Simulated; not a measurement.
**Data sheet: WS₂ (DFT)**

WS$_{2}$:
```
WS2
1.0
    3.18785     0.00000     0.00000
   -1.59393     2.76076     0.00000
    0.00000     0.00000    14.82836
W S
2 4
Direct
  0.33333   0.66667   0.25000
  0.66667   0.33333   0.75000
  0.33333   0.66667   0.64405
  0.66667   0.33333   0.35595
  0.66667   0.33333   0.14405
  0.33333   0.66667   0.85595
```

Space group P6_3/mmc (No. 194); conventional cell a = b = 3.1879 Å, c = 14.8284 Å, α = β = 90.00°, γ = 120.00°.

Method: DFT-PBE with PAW potentials. Structure relaxed to zero pressure with the same functional. Other levels are named where they apply.

Cell and energy:

| Item | Value |
|---|---|
| Volume per atom | 21.75 Å³ |
| Density | 6.31 g/cm³ |
| Formation energy from the elements (no fitted shifts) | -81 kJ/mol of atoms |

Electronic structure:

| Property | Value |
|---|---|
| Band gap | 1.62 eV (indirect) |
| Valence-band maximum | at Γ |
| Conduction-band minimum | on the H–K line, 53 % of the way from H (4 equivalent valleys) |
| Smallest direct gap on the standard path | 1.80 eV |

Measured values beside these (the calculation is for a static lattice, so differences also hold thermal and zero-point effects unless the basis says static lattice):

```tsv
quantity	measured	PBE	basis and source
gap (eV)	1.35	1.62 (no spin–orbit coupling)	bulk 2H; room temperature; as given in Carlos M. O. Bastos, Rafael Besse, Juarez L. F. Da Silva et al., Physical Review Materials (2019), arXiv:1903.08112
a (Å)	3.153	3.188	room temperature; 300 K; as given in arXiv:1605.07067
c (Å)	12.323	14.828 (so far off that another phase or state, or a fault of the measured value, is possible)	room temperature; 300 K; as given in arXiv:1605.07067
ΔH_f (eV/atom)	-0.90	-0.83	room temperature; 298 K; as given in Amanda Wang, Ryan Kingsbury, Matthew McDermott et al., Scientific Reports (2021), doi:10.1038/s41598-021-94550-5
```

Symmetry was held in the PBE relaxation. The run is not spin-polarised. The volume lies over 15 % above that of the usual cell of this phase: another minimum, or an error of the functional. A crystal of weakly bound layers computed without a dispersion correction: the cell and the soft elastic constants depend strongly on that. The references are the lowest solids computed at this level, not always the standard phases. Spin–orbit coupling is left out wherever it is not named.

Potentials: the earlier of the program's two PAW sets.
